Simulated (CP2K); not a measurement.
**SVWN5/def2-TZVPP run of O3 (ozone)**

Aim: the energy of O3 (ozone). 

The results are computed with CP2K 2026.2.

5 further runs of the same task are left out: 3 that didn't finish, 2 set aside as unsound or not needed.

**The experiment to reproduce.**

From NIST CCCBDB, for the gas: dipole moment 0.53 D.

How close the calculation comes is told below.

### Step 1. The structure to begin with

The species is O3 (3 atoms), meant as a singlet with charge 0. SMILES: `O=[O+][O-]`. The shape is that of a PBE0-D4/def2-TZVP optimisation.

Bond lengths: O1–O2 1.238 Å, O2–O3 1.238 Å. Angles: O1–O2–O3 118.4°.

### Step 2. The energy at SVWN5/def2-TZVPP

File mol.inp:

```
&global
  project mol
  run_type ENERGY
  print_level MEDIUM
&end

&force_eval
  method QS
  &dft
    basis_set_file_name ./def2_tzvpp.basis
    potential_file_name POTENTIAL
    &qs
      method GAPW
      eps_default 1.0E-10
    &end
    &mgrid
      cutoff 280
      rel_cutoff 50
      ngrids 4
    &end
    &poisson
      periodic NONE
      poisson_solver MULTIPOLE
    &end
    &scf
      scf_guess ATOMIC
      eps_scf 1.0E-07
      max_scf 80
      added_mos 5
      &diagonalization
        algorithm STANDARD
      &end
      &mixing
        method DIRECT_P_MIXING
        alpha 0.4
      &end
    &end
    &xc
      &xc_functional
        &lda_x
        &end
        &lda_c_vwn
        &end
      &end
    &end
    &print
      &moments
        periodic F
        reference COM
        max_moment 1
      &end
      &mo ON
        energies T
        occupation_numbers T
        ndigits 6
        &each
          qs_scf 0
        &end
        add_last NUMERIC
      &end
      &lowdin ON
      &end
      &hirshfeld OFF
      &end
    &end
  &end
  &subsys
    &cell
      abc 8.5 8.4 7.7
      periodic NONE
    &end
    &coord
      O      0.848700    -0.535900     0.409500
      O     -0.228900    -0.317600    -0.159400
      O     -0.619800     0.853500    -0.250100
    &end
    &topology
      &center_coordinates
      &end
    &end
    &kind O
      basis_set def2-TZVPP
      potential ALL
      lebedev_grid 194
      radial_grid 100
    &end
  &end
&end
```

On the command line:

```console
$ OMP_NUM_THREADS=1 cp2k.psmp mol.inp > mol.out
```

The log of the run:

```text
CP2K| version string:                                       CP2K version 2026.2
[...]
 GLOBAL| Method name                                                        CP2K
[...]
 GLOBAL| Run type                                                         ENERGY
[...]
 DFT| Spin restricted Kohn-Sham (RKS) calculation                            RKS
 DFT| Multiplicity                                                             1
[...]
 DFT| Charge                                                                   0
[...]
 FUNCTIONAL| LDA_X:
[...]
 FUNCTIONAL| LDA_C_VWN:
[...]
 QS| Method:                                                                GAPW
[...]
 QS| Density cutoff [a.u.]:                                                140.0
[...]
 QS| Relative density cutoff [a.u.]:                                        25.0
[...]
                             - Atoms:                                          3
[...]
                             - Spherical basis functions:                     93
[...]
 Number of electrons:                                                         24
[...]
     1 P_Mix/Diag. 0.40E+00    0.4     0.23874982      -224.6047555492 -2.25E+02
[...]
    17 DIIS/Diag.  0.26E-06    0.4     0.00000006      -223.9610215267 -4.55E-13
  *** SCF run converged in    17 steps ***
[...]
  Overlap energy of the core charge distribution:               0.00000000130431
  Self energy of the core charge distribution:               -218.73036068360560
  Core Hamiltonian energy:                                    -19.65852838564085
  Hartree energy:                                              35.24487198881165
  Exchange-correlation energy:                                 -8.58243689918521
[...]
                     Mulliken Population Analysis
 #  Atom  Element  Kind  Atomic population                           Net charge
       1     O        1          8.135881                             -0.135881
       2     O        1          7.728469                              0.271531
       3     O        1          8.135650                             -0.135650
 # Total charge                             24.000000                 -0.000000
[...]
  Dipole moment [Debye]
    X= -0.3499957E+00 Y= -0.4849981E+00 Z= -0.2447611E+00  Total=      0.6462415
 ENERGY| Total FORCE_EVAL ( QS ) energy [hartree]           -223.961021526706247
[...]
```

Run time: 8.7 s. Hardware: 1 thread of AMD EPYC 7R32 (Zen 2), shared host; peak memory 0.42 GiB.

### Step 3. What came out

At SVWN5/def2-TZVPP:

| quantity | value |
| --- | --- |
| total energy | -223.96102 Eh |
| dipole moment | 0.65 D |
| HOMO energy | -7.91 eV |
| LUMO energy | -6.05 eV |
| HOMO–LUMO gap | 1.86 eV |

What this shows: Experiment gives 0.53 D for the dipole moment (NIST CCCBDB), so the computed value is 0.12 D (22 %) too high.
